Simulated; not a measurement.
Data sheet: Sr (DFT)

Sr:
```yaml
crystal:
  lattice:
    - [0.00000, 2.89168, 2.89168]
    - [2.89168, 0.00000, 2.89168]
    - [2.89168, 2.89168, 0.00000]
  atoms:
    - { symbol: Sr, position: [0.00000, 0.00000, 0.00000] }
```

Space group Fm-3m (No. 225), fcc (Cu type); conventional cell a = 5.783 Å, b = 5.783 Å, c = 5.783 Å, α = 90.00°, β = 90.00°, γ = 90.00°.

Method: LDA (plane waves, PAW). The cell and atoms are relaxed at this level. Other levels are named where they apply.

Cell and energy:

```
Item                 Result
---------------  ----------
Volume per atom    48.36 Å³
Density          3.01 g/cm³
```

Electronic structure:

```
Item                                                                         Value
------------------------------------  --------------------------------------------
Electronic character                                             metallic (no gap)
Density of states at the Fermi level  0.37 states/eV per atom (mean over ±0.08 eV)
```

Mechanics:

```
Item                                                                           Value
--------------------------------------------  --------------------------------------
Bulk modulus (Birch–Murnaghan fit)                                          14.2 GPa
Pressure derivative B′                                                           3.4
Elastic constants (relaxed ions, GPa)             C11 = 16.9, C12 = 12.5, C44 = 13.9
Mechanical stability                          stable (all eigenvalues of C positive)
Hill bulk and shear moduli                                          14.0 and 6.9 GPa
Young's modulus                                                             17.7 GPa
Poisson's ratio                                                                 0.29
Debye temperature from the elastic constants                                   138 K
```

Measured values beside these (the calculation is for a static lattice, so differences also hold thermal and zero-point effects unless the basis says static lattice):

| quantity | measured | LDA | basis and source |
|---|---|---|---|
| a (Å) | 6.045 | 5.783 | static lattice; 0 K; as given in Gábor I. Csonka, John P. Perdew, Adrienn Ruzsinszky et al., Physical Review B (2009), arXiv:0903.4037 |
| B₀ (GPa) | 12.5 | 14.2 | static lattice; 0 K; corrected for temperature and zero-point phonon effects; as given in H. Levämäki, M. P. J. Punkkinen, K. Kokko et al., Physical Review B (2014), arXiv:1402.3671 |
| C11 (GPa) | 15.0 | 16.9 | temperature not stated; as given in Michael J. Mehl, Dimitrios A. Papaconstantopoulos, Physical review. B, Condensed matter (1996), arXiv:mtrl-th/9602003 |

Symmetry was held in the LDA relaxation. The volume lies 12 % below the measured one (static lattice; 0 K; as given in Gábor I. Csonka, John P. Perdew, Adrienn Ruzsinszky et al., Physical Review B (2009), arXiv:0903.4037). As this level gives no gap, shear constants depend on the k-mesh and smearing (Fermi–Dirac, 0.1 eV here). Spin–orbit coupling is left out wherever it is not named.

Potentials: the later of the program's two PAW sets.
